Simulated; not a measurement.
With DFT-r²SCAN with PAW potentials, Ti$_{5}$Si$_{3}$ in the hexagonal phase (P6_3/mcm; Ti on 4d, Ti on 6g, Si on 6g) relaxes to a = 7.446 Å, c = 5.109 Å. Against the elements it lies at -0.80 eV/atom, with no fitted shifts.

Electronic character: metallic (no gap).

The bulk modulus is 147 GPa. Bader charges are Ti +1.11 to +1.15, Si -1.89 e.

Measured, for comparison: ΔH_f (eV/atom) -0.76 [room temperature; 298 K; as given in Amanda Wang, Ryan Kingsbury, Matthew McDermott et al., Scientific Reports (2021), doi:10.1038/s41598-021-94550-5] against -0.80. The calculation is for a static lattice.

The workflow started from a Materials Project entry (that database holds measured and hypothetical structures alike); the Crystallography Open Database files this formula in space group No. 193, but the cells were not matched. Whether it is the stable phase at ambient conditions was not checked. Symmetry was held in the r²SCAN relaxation; whether a distortion lowers the energy is not shown. No spin polarisation was allowed. The references are the lowest solids computed at this level, not always the standard phases.

Potentials: the later of the program's two PAW sets.
